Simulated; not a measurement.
For zinc-blende CuI, PBE-D4 (PAW) gives:

| Property | Value |
|---|---|
| lattice constant a | 5.969 Å |
| bulk modulus | 47.4 GPa |
| cohesive energy | 2.93 eV/atom |

Task: What does Hartree–Fock (plane waves, PAW) give for the same quantities?

Result: 
- lattice constant a: 6.638 Å (goes up by 11 %)
- bulk modulus: 16.7 GPa (drops by 65 %)
- cohesive energy: 1.68 eV/atom (shrinks by 1.25 eV/atom)

For comparison: lattice constant a 6.053 ± 0.003 Å (measured, temperature not stated, no zero-point or thermal correction, our sources range from 6.044 to 6.054; as tabulated in arXiv:2305.18931); bulk modulus 36.6 GPa (measured, temperature not stated, no zero-point or thermal correction; as tabulated in Gopakumar et al. (2017), arXiv:1612.07068).

Changes are worked out from the printed values.

Unless a cell is named, each level is at its own relaxed cell (PBE-D4 26.59, Hartree–Fock 36.56 Å³/atom).

Levels without +SOC leave out spin–orbit coupling, which shifts energies and cells of such heavy elements.

Caveats: the Hartree–Fock cell is over a tenth larger in volume than the measured one, which is the level's own overestimate: it leaves out electron correlation, dispersion included. The program's density-functional and Hartree–Fock values are scalar-relativistic unless marked +SOC, with PAW data made under PBE.
